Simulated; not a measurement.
**LiB+ (doublet): trial inputs and their diagnosis at distance B1–Li2 = 5.303 Å**

4 inputs are run for LiB+ (doublet) as typed; the log has to tell whether the result can be used and what must change.

Computed with an electronic-structure code, Gaussian basis. Level: the settings change from run to run.

37 further runs of the same task are left out: 13 for a known fault of the program, 22 that didn't finish, 2 set aside as unsound or not needed. Runs told in other sessions of the task aren't counted.

## (1) The system

The geometry derives from a PBE0/def2-TZVP stationary point (not a proven minimum). One bond is set to the value named and the two fragments are kept rigid.

2 atoms, charge 1, spin multiplicity 2.

Atoms are counted from 1 here; the program's logs count them from 0.

No contacts short enough for the rule that draws bonds.

## (2) Attempt 1

Contents of in.yaml:

```yaml
crystal:
  periodic: [false, false, false]
  atoms:
    - {symbol: B, position_ang: [0.000000, 0.000000, 0.000000]}
    - {symbol: Li, position_ang: [0.000000, 0.000000, 5.303000]}
basis:
  gaussian: {orbitals: "6-31G*"}
total_charge: 1
magnetization: {spin_polarized: false, initial_magnetization: 1}
correlation: {method: fic_mrcisd_q, electrons: valence, active_space: {window: {electrons: 3, orbitals: 3}, places: [1, 2]}}
scf: {lower_state_search: light}
```

Launch:

```bash
$ dft run in.yaml --threads 1 --pin off --events-out ev --progress --plain --max-ram 2393MiB
```

Log:

```text
Error: invalid value for `correlation.active_space`: name one of window, places and ras
```

Wall time 0.03 s (1 thread of Arm Neoverse N1, shared host).

What is wrong: The run was refused. The active space is defined twice. Cure: keep one definition.

## (3) Attempt 2

Contents of in.yaml:

```yaml
crystal:
  periodic: [false, false, false]
  atoms:
    - {symbol: B, position_ang: [0.050000, 0.300000, 5.603000]}
    - {symbol: Li, position_ang: [0.000000, 0.000000, 5.303000]}
basis:
  gaussian: {orbitals: 6-31G}
total_charge: 1
magnetization: {spin_polarized: false, initial_magnetization: 1}
correlation: {method: fic_nevpt4_sd, electrons: all, active_space: {window: {electrons: 1, orbitals: 7}, states: [{multiplicity: 2, weights: [1, 1]}]}}
```

Same command.

Log, shortened:

```text
Functional definition: HF
  name "HF"
  cite "Fock, Z. Phys. 61, 126 (1930) doi:10.1007/BF01340294"
  parent pbe
[...]
362 factors; integrals over basis functions are off by at most 8.5e-8 eV
[...]
a density is far from that of the atoms, so the factors are made again for it
388 factors; integrals over basis functions are off by at most 1.3e-8 eV
[...]
mean field -755.00382223 eV, -27.7458787072 hartree, gradient 7.5e-6 eV, S^2 0.750000; 5 other end points of the search recorded, 0 dependent functions left out
reference -755.00382223 eV, -27.7458787072 hartree; 4, 3 occupied and 14, 15 virtual orbitals, 388 factors
state -755.00382223 eV, -27.7458787072 hartree
state -755.00382223 eV, -27.7458787072 hartree
state -755.00382223 eV, -27.7458787072 hartree; corrected -756.19681348 eV, -27.7897203269 hartree
state -755.00382223 eV, -27.7458787072 hartree; corrected -756.19681348 eV, -27.7897203269 hartree
WARN: 5 active orbitals are nearly empty or full. The corrections depend on them more than the energy does, and are more stable in an active space without them
Total energy: -756.19681348 eV, -27.7897203269 hartree
```

Run time: 1.4 s. Hardware: 1 thread of Arm Neoverse N1, shared host.

**Diagnosis.** The run converged, which proves nothing about the input. One atom lies on top of another. The shortest distance is 0.43 Å, against 5.30 Å in the geometry of step 1. Its energy belongs to another geometry. Cure: restore its position.

## (4) Attempt 3

Contents of in.yaml:

```yaml
crystal:
  periodic: [false, false, false]
  atoms:
    - {symbol: B, position_ang: [0.000000, 0.000000, 0.000000]}
    - {symbol: Li, position_ang: [0.000000, 0.000000, 5.303000]}
basis:
  gaussian: {orbitals: aug-cc-pVDZ}
total_charge: 1
magnetization: {spin_polarized: false, initial_magnetization: 1}
hamiltonian: {pseudopotentials: {relativity: none}}
correlation: {method: sc_nevpt2, electrons: all, diis_vectors: 4}
scf: {lower_state_search: light}
```

Launched as before.

Log:

```text
Error: "diis_vectors" apply only to coupled cluster; leave them out
```

It took 0.03 s on 1 thread of Arm Neoverse N1, shared host.

**Diagnosis.** The run was refused. It says: «"diis_vectors" apply only to coupled cluster».

## (5) Attempt 4

Contents of in.yaml:

```yaml
crystal:
  periodic: [false, false, false]
  atoms:
    - {symbol: B, position_ang: [0.000000, 0.000000, 0.000000]}
    - {symbol: Li, position_ang: [0.000000, 0.000000, 5.303000]}
basis:
  gaussian: {orbitals: cc-pVTZ}
total_charge: 1
magnetization: {spin_polarized: false, initial_magnetization: 1}
correlation: {method: fic_mrcisd_q, electrons: all, active_space: {window: {electrons: 40, orbitals: 30}}}
scf: {lower_state_search: full}
```

Launched as before.

Log:

```text
Functional definition: HF
  name "HF"
  cite "Fock, Z. Phys. 61, 126 (1930) doi:10.1007/BF01340294"
  parent pbe
  exchange = exact_x
  correlation = 0
339 factors; integrals over basis functions are off by at most 6.3e-4 eV
mean field evaluation 1: about -864.2657 eV, gradient 6.1e0 eV
mean field evaluation 2: about -864.2664 eV, gradient 6.1e0 eV
mean field evaluation 4: about -864.3776 eV, gradient 3.8e0 eV
mean field evaluation 8: about -864.4686 eV, gradient 4.2e-1 eV
mean field evaluation 16: about -864.4706 eV, gradient 2.2e-6 eV
mean field evaluation 32: about -864.4615 eV, gradient 1.2e0 eV
mean field evaluation 64: about -864.3485 eV, gradient 1.6e-6 eV
mean field evaluation 96: about -857.1933 eV, gradient 1.1e1 eV
mean field -864.47056477 eV, -31.7687072961 hartree, gradient 5.6e-6 eV, S^2 0.750000; 10 other end points of the search recorded, 0 dependent functions left out
reference -864.47056477 eV, -31.7687072961 hartree; 4, 3 occupied and 56, 57 virtual orbitals, 339 factors
Error: 40 electrons in 30 orbitals form no window around the highest filled level of the reference
```

It took 0.72 s on 1 thread of Arm Neoverse N1, shared host.

Diagnosis: The run stopped with an error. The active window can't be built from these electrons and orbitals. Fix: choose counts that fit the spin, the electrons and the basis.

## (6) How the runs ended

```
attempt                    level                ended                                                               cause    time
      1     MRCISD+Q(3,3)/6-31G*              refused                                   the active space is defined twice  0.03 s
      2    NEVPT4(SD)(1,7)/6-31G            converged                                     one atom lies on top of another   1.4 s
      3  'sc_nevpt2'/aug-cc-pVDZ              refused                        "diis_vectors" apply only to coupled cluster  0.03 s
      4  MRCISD+Q(40,30)/cc-pVTZ  stopped by an error  the active window can't be built from these electrons and orbitals  0.72 s
```

2 refused, 1 converged, 1 stopped by an error. The input that converges on a wrong geometry or spin is the dangerous one: no error points at it, so geometry and ⟨S²⟩ have to be checked.
